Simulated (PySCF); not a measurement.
# 1-hexene: NMR shifts, electronic excitations and K edges in gas and solvents

Aim: compute the NMR shifts, electronic excitations and K edges of 1-hexene (`C=CCCCC`), and see what a dielectric continuum does where one was used.

Computed with PySCF 2.14.0, with density-fitted response routines of our own, on a single molecule, in the gas phase or a continuum. Atoms count from 0, in the outputs and in this text.

**Measured values to compare with.**

Muller, Mokrushina, Arlt, J. Chem. Eng. Data 57 (2012) 1231, supporting information reports: dipole moment (phase not stated) 0.34 D.

From NIST CCCBDB Release 22 (SRD 101), experimental polarizabilities, for the gas: polarisability 11.65 Å³.

The results are compared with them further down.

### Step 1. The starting structure

18 atoms, charge 0, multiplicity 1; geometry from: GFN2-xTB.

Bonds of the start (Å): C0–C1 1.32, C1–C2 1.49, C2–C3 1.53, C3–C4 1.53, C4–C5 1.52, C0–H6 1.08, C0–H7 1.08, C1–H8 1.08, C2–H9 1.09, C2–H10 1.09, C3–H11 1.09, C3–H12 1.09, C4–H13 1.09, C4–H14 1.09, C5–H15 1.09, C5–H16 1.09, C5–H17 1.09.

### Step 2. Optimising the geometry at PBE0-D3(BJ)/def2-SVP

What the job is given:

```
{"job": {"xc": "PBE0", "basis": "def2-SVP", "d3": "d3bj", "grid": 1, "kind": "geom"}, "charge": 0, "multiplicity": 1}
C     -3.208572     0.351098     0.181558
C     -2.177466     0.073911    -0.593453
C     -0.948833    -0.646981    -0.141739
C      0.295573     0.235840    -0.274592
C      1.558987    -0.494338     0.172856
C      2.798959     0.381979     0.045518
H     -3.231654     0.054465     1.217801
H     -4.073206     0.880028    -0.181717
H     -2.175057     0.385504    -1.630545
H     -0.811124    -1.542928    -0.754408
H     -1.064085    -0.961308     0.897461
H      0.161216     1.135240     0.330678
H      0.406999     0.550562    -1.314954
H      1.444043    -0.808778     1.212869
H      1.687559    -1.394597    -0.432896
H      2.698688     1.276310     0.656901
H      3.684436    -0.159198     0.371559
H      2.944777     0.689509    -0.987881
```

Output:

```text
step   0  E = -235.39039383  max force = 0.018075
step   1  E = -235.39267324  max force = 0.003212
step   2  E = -235.39270829  max force = 0.000597
step   3  E = -235.39270568  max force = 0.000809
step   4  E = -235.39271258  max force = 0.000172
optimisation converged
```

It took 86 s on 1 thread, shared host.

Step by step:

| step | energy from step 0 (eV) | largest force component (eV/Å) |
| --- | --- | --- |
| 0 | 0.0000 | 0.9295 |
| 1 | -0.0620 | 0.1652 |
| 2 | -0.0630 | 0.0307 |
| 3 | -0.0629 | 0.0416 |
| 4 | -0.0631 | 0.0088 |

Distances of close pairs at the start and the end, largest changes first:

| bond | before (Å) | after (Å) | change (Å) |
| --- | --- | --- | --- |
| C0–H6 | 1.078 | 1.095 | +0.017 |
| C0–H7 | 1.077 | 1.093 | +0.016 |
| C1–H8 | 1.083 | 1.098 | +0.016 |
| C0–C1 | 1.319 | 1.334 | +0.014 |
| C5–H17 | 1.088 | 1.102 | +0.014 |
| C5–H15 | 1.088 | 1.102 | +0.014 |
| C5–H16 | 1.088 | 1.101 | +0.013 |
| C3–H12 | 1.093 | 1.105 | +0.013 |

The final coordinates are the input of the step that follows.

| at the end point | value |
| --- | --- |
| point group (found at 0.08 Å tolerance) | C1 |
| rotational constants (GHz, main isotopes) | 13.448, 1.250, 1.228 |
| dipole moment (D) | 0.43 |

### Step 3. Nuclear shieldings: PBE0/pcSseg-1 in acetone

What the job is given:

```
{"job": {"kind": "nmr", "xc": "PBE0", "basis": "pcSseg-1", "solvent": "acetone", "pop": true}, "charge": 0, "multiplicity": 1}
C     -3.303903     0.334026     0.181526
C     -2.245890     0.063648    -0.584024
C     -1.003418    -0.636693    -0.134191
C      0.252327     0.222892    -0.268831
C      1.525360    -0.491772     0.163226
C      2.772233     0.368398     0.035354
H     -3.334450     0.034790     1.234643
H     -4.178364     0.859099    -0.211796
H     -2.258989     0.386713    -1.633801
H     -0.867311    -1.555274    -0.734960
H     -1.120048    -0.966333     0.912176
H      0.123411     1.144298     0.325992
H      0.357383     0.556869    -1.317129
H      1.412834    -0.830550     1.208313
H      1.644984    -1.412050    -0.435736
H      2.693726     1.279135     0.650555
H      3.674800    -0.173049     0.356925
H      2.930952     0.689943    -1.006609
```

Level: GIAO PBE0/pcSseg-1 NMR shielding, non-relativistic, IEF-PCM acetone.

Output:

```text
coarse grid: 13960 points
cycle   1  E = -235.4373327444  dE =  3.348e-01  |g| = 3.961e-01  |ddm| = 3.504e+00
cycle   2  E = -235.4370822854  dE =  2.505e-04  |g| = 4.108e-01  |ddm| = 6.865e-01
cycle   3  E = -235.4823365747  dE = -4.525e-02  |g| = 2.212e-02  |ddm| = 3.451e-01
cycle   4  E = -235.4823993629  dE = -6.279e-05  |g| = 1.518e-02  |ddm| = 3.173e-02
cycle   5  E = -235.4824577795  dE = -5.842e-05  |g| = 2.172e-03  |ddm| = 1.334e-02
cycle   6  E = -235.4824589124  dE = -1.133e-06  |g| = 4.180e-04  |ddm| = 1.942e-03
final grid: 131712 points
cycle   7  E = -235.5196326833  dE = -3.494e-05  |g| = 7.897e-03  |ddm| = 2.509e-02
cycle   8  E = -235.5196306194  dE =  2.064e-06  |g| = 8.449e-03  |ddm| = 1.327e-02
cycle   9  E = -235.5196495067  dE = -1.889e-05  |g| = 4.351e-04  |ddm| = 6.827e-03
cycle  10  E = -235.5196495481  dE = -4.138e-08  |g| = 1.793e-04  |ddm| = 4.645e-04
cycle  11  E = -235.5196495556  dE = -7.469e-09  |g| = 5.734e-05  |ddm| = 1.544e-04
cycle  12  E = -235.5196495564  dE = -7.896e-10  |g| = 1.317e-05  |ddm| = 4.943e-05
converged SCF energy = -235.5196495564

GIAO shielding tensors (ppm)
atom      isotropic    diamagn.    paramagn.     s11        s22        s33       span
  0 C       63.433     253.938    -190.505    -48.873     85.159    154.014    202.887
  1 C       33.331     255.564    -222.233    -92.779     38.995    153.776    246.555
  2 C      144.877     247.800    -102.923    126.756    142.442    165.434     38.678
  3 C      148.521     250.983    -102.462    129.649    143.960    171.954     42.305
  4 C      157.896     247.466     -89.569    146.255    155.550    171.884     25.629
  5 C      168.558     245.209     -76.651    157.044    161.981    186.649     29.605
  6 H       25.829      30.806      -4.978     22.573     25.115     29.799      7.226
  7 H       25.960      27.436      -1.476     23.139     24.871     29.870      6.731
  8 H       25.019      30.555      -5.536     22.590     24.245     28.221      5.631
  9 H       29.143      31.405      -2.261     25.168     28.923     33.339      8.171
 10 H       29.350      33.143      -3.793     25.482     29.464     33.103      7.621
 11 H       30.317      34.000      -3.683     26.185     30.935     33.830      7.644
 12 H       29.964      33.707      -3.743     25.639     30.423     33.829      8.190
 13 H       30.012      31.918      -1.906     25.070     30.066     34.900      9.830
 14 H       30.040      31.518      -1.478     25.333     29.901     34.886      9.553
 15 H       30.336      29.126       1.210     26.286     28.547     36.174      9.888
 16 H       30.046      26.941       3.105     25.523     27.277     37.338     11.816
 17 H       30.325      28.807       1.517     26.217     28.518     36.239     10.022
```

Wall time 42 s (1 thread, shared host).

Shifts follow as δ = σ(reference) − σ, with reference shieldings (ppm) from runs at the same level and on the same kind of geometry: 1H TMS 31.24, 13C TMS 185.4. The references are single molecules in the same continuum. Atoms listed in one row are averaged.

| atoms | environment | σ (ppm) | δ (ppm) |
| --- | --- | --- | --- |
| C1 | alkene CH | 33.3 | 152.1 |
| C0 | terminal =CH2 carbon | 63.4 | 122.0 |
| C2 | allylic sp3 CH2 | 144.9 | 40.6 |
| C3 | sp3 CH2 | 148.5 | 36.9 |
| C4 | sp3 CH2 | 157.9 | 27.5 |
| C5 | methyl carbon | 168.6 | 16.9 |
| H8 | hydrogen on an alkene CH | 25.02 | 6.22 |
| H6 | hydrogen on a terminal =CH2 carbon | 25.83 | 5.41 |
| H7 | hydrogen on a terminal =CH2 carbon | 25.96 | 5.28 |
| H9, H10 | hydrogen on an allylic sp3 CH2 | 29.25 | 1.99 |
| H13, H14 | hydrogen on an sp3 CH2 | 30.03 | 1.21 |
| H11, H12 | hydrogen on an sp3 CH2 | 30.14 | 1.10 |
| H15, H16, H17 | hydrogen on a methyl carbon | 30.24 | 1.01 |

The run also stored atomic charges by several schemes (e):

| atoms | Mulliken | IAO | Hirshfeld | ESP fit |
| --- | --- | --- | --- | --- |
| C0 | -0.20 | -0.34 | -0.12 | -0.57 |
| C1 | -0.25 | -0.13 | -0.04 | -0.09 |
| C2 | -0.19 | -0.26 | -0.07 | -0.09 |
| C3 | -0.27 | -0.24 | -0.06 | 0.05 |
| C4 | -0.28 | -0.24 | -0.06 | 0.22 |
| C5 | -0.28 | -0.41 | -0.12 | -0.37 |

Mayer bond orders: C0–C1 1.98, C1–C2 1.03, C2–C3 1.02, C3–C4 1.03, C4–C5 1.06.

### Step 4. Nuclear shieldings: PBE0/pcSseg-1 in acetonitrile

Settings changed since step 3:

```diff
@@ -1,2 +1,2 @@
-{"job": {"kind": "nmr", "xc": "PBE0", "basis": "pcSseg-1", "solvent": "acetone", "pop": true}, "charge": 0, "multiplicity": 1}
+{"job": {"kind": "nmr", "xc": "PBE0", "basis": "pcSseg-1", "solvent": "acetonitrile", "pop": false}, "charge": 0, "multiplicity": 1}
 C     -3.303903     0.334026     0.181526
```

Method: GIAO PBE0/pcSseg-1 NMR shielding, non-relativistic, IEF-PCM acetonitrile.

Output:

```text
coarse grid: 13960 points
cycle   1  E = -235.4374840373  dE =  3.347e-01  |g| = 3.959e-01  |ddm| = 3.504e+00
cycle   2  E = -235.4373269076  dE =  1.571e-04  |g| = 4.101e-01  |ddm| = 6.851e-01
cycle   3  E = -235.4824303294  dE = -4.510e-02  |g| = 2.206e-02  |ddm| = 3.440e-01
cycle   4  E = -235.4824928549  dE = -6.253e-05  |g| = 1.513e-02  |ddm| = 3.160e-02
cycle   5  E = -235.4825509519  dE = -5.810e-05  |g| = 2.152e-03  |ddm| = 1.326e-02
cycle   6  E = -235.4825520687  dE = -1.117e-06  |g| = 3.899e-04  |ddm| = 1.919e-03
final grid: 131712 points
cycle   7  E = -235.5197249921  dE = -3.495e-05  |g| = 7.897e-03  |ddm| = 2.509e-02
cycle   8  E = -235.5197229344  dE =  2.058e-06  |g| = 8.447e-03  |ddm| = 1.327e-02
cycle   9  E = -235.5197418202  dE = -1.889e-05  |g| = 4.512e-04  |ddm| = 6.829e-03
cycle  10  E = -235.5197418648  dE = -4.460e-08  |g| = 1.841e-04  |ddm| = 4.728e-04
cycle  11  E = -235.5197418726  dE = -7.843e-09  |g| = 5.926e-05  |ddm| = 1.569e-04
cycle  12  E = -235.5197418735  dE = -8.517e-10  |g| = 1.258e-05  |ddm| = 5.075e-05
converged SCF energy = -235.5197418735

GIAO shielding tensors (ppm)
atom      isotropic    diamagn.    paramagn.     s11        s22        s33       span
  0 C       63.459     253.960    -190.501    -48.832     85.149    154.061    202.893
  1 C       33.252     255.568    -222.317    -92.893     38.827    153.821    246.715
  2 C      144.902     247.811    -102.909    126.767    142.471    165.467     38.700
  3 C      148.535     250.985    -102.451    129.648    143.971    171.985     42.337
  4 C      157.918     247.463     -89.546    146.267    155.573    171.914     25.647
  5 C      168.585     245.224     -76.639    157.066    162.006    186.682     29.616
  6 H       25.825      30.803      -4.978     22.572     25.109     29.793      7.221
  7 H       25.956      27.437      -1.480     23.137     24.866     29.866      6.729
  8 H       25.011      30.554      -5.543     22.582     24.238     28.213      5.631
  9 H       29.140      31.402      -2.262     25.163     28.918     33.339      8.175
 10 H       29.346      33.140      -3.794     25.476     29.461     33.100      7.624
 11 H       30.321      34.003      -3.682     26.189     30.940     33.833      7.644
 12 H       29.959      33.703      -3.744     25.634     30.417     33.826      8.192
 13 H       30.010      31.916      -1.906     25.067     30.064     34.900      9.833
 14 H       30.038      31.515      -1.478     25.328     29.898     34.886      9.558
 15 H       30.336      29.129       1.208     26.285     28.548     36.176      9.890
 16 H       30.046      26.941       3.105     25.521     27.276     37.340     11.818
 17 H       30.324      28.808       1.516     26.215     28.517     36.239     10.024
```

Wall time 44 s (1 thread, shared host).

Key values: δ C1 152.2, C0 122.0, C2 40.6, C3 36.9, H8 6.23, H6 5.42 ppm.

[end of part 1 of 2]
